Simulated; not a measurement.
## Data sheet: Ti (DFT)

Ti:
```xyz
2
Lattice="2.9393 0.0000 0.0000 -1.4697 2.5455 0.0000 0.0000 0.0000 4.6481" Properties=species:S:1:pos:R:3 pbc="T T T"
Ti     0.0000     1.6970     3.4861
Ti     1.4697     0.8485     1.1620
```

Space group P6_3/mmc (No. 194), hcp (Mg type); conventional cell a = b = 2.939 Å, c = 4.648 Å, α = β = 90.00°, γ = 120.00°.

Method: DFT-PBE with PAW potentials. The cell and atoms are relaxed at this level. Other levels are named where they apply.

Cell and energy:

```json
{
 "volume_per_atom": "17.39 Å³",
 "density": "4.57 g/cm³"
}
```

Electronic structure:

```json
{
 "electronic_character": "metallic (no gap)",
 "Density of states at the Fermi level": "0.92 states/eV per atom (mean over ±0.08 eV)"
}
```

Mechanics:

```json
{
  "Bulk modulus (Birch–Murnaghan fit)": "112 GPa",
  "Pressure derivative B′": "3.6",
  "Elastic constants (relaxed ions, GPa)": "C11 = 162, C12 = 95.0, C13 = 75.9, C33 = 187, C44 = 40.0",
  "mechanical_stability": "stable (all eigenvalues of C positive)",
  "hill_bulk_and_shear_moduli": "112 and 39.6 GPa",
  "Young's modulus": "106 GPa",
  "Poisson's ratio": "0.34",
  "debye_temperature_from_the_elastic_constants": "380 K"
}
```

Measured values beside these (the calculation is for a static lattice, so differences also hold thermal and zero-point effects unless the basis says static lattice):

```tsv
quantity	measured	PBE	basis and source
V (Å³/atom)	17.50	17.39	static lattice; 0 K; as given in K. Lejaeghere, V. Van Speybroeck, G. Van Oost et al., Critical reviews in solid state and materials sciences (2013), arXiv:1204.2733
B₀ (GPa)	108	112	static lattice; 0 K; zero-point energy and finite temperature contributions removed; as given in Vázquez-Parga, Fernández-Martínez, Viñes, J. Chem. Theory Comput. (2023), doi:10.1021/acs.jctc.3c00612
C11 (GPa)	176	162	0 K or low temperature; 4 K; as given in Alberto Ferrari, Malte Schröder, Yury Lysogorskiy et al., Modelling and Simulation in Materials Science and Engineering (2019), arXiv:1905.01197
C12 (GPa)	87.0	95.0	0 K or low temperature; 4 K; as given in Alberto Ferrari, Malte Schröder, Yury Lysogorskiy et al., Modelling and Simulation in Materials Science and Engineering (2019), arXiv:1905.01197
C13 (GPa)	68.0	75.9	0 K or low temperature; 4 K; as given in Alberto Ferrari, Malte Schröder, Yury Lysogorskiy et al., Modelling and Simulation in Materials Science and Engineering (2019), arXiv:1905.01197
C33 (GPa)	191	187	0 K or low temperature; 4 K; as given in Alberto Ferrari, Malte Schröder, Yury Lysogorskiy et al., Modelling and Simulation in Materials Science and Engineering (2019), arXiv:1905.01197
C44 (GPa)	51.0	40.0	0 K or low temperature; 4 K; as given in Alberto Ferrari, Malte Schröder, Yury Lysogorskiy et al., Modelling and Simulation in Materials Science and Engineering (2019), arXiv:1905.01197
```

Symmetry was held in the PBE relaxation. The run is not spin-polarised. As this level gives no gap, shear constants depend on the k-mesh and smearing (Fermi–Dirac, 0.1 eV here). Axis ratios of metals converge slowly with the k-mesh, so a and c are less sure than the volume.

Potentials: the later of the program's two PAW sets.
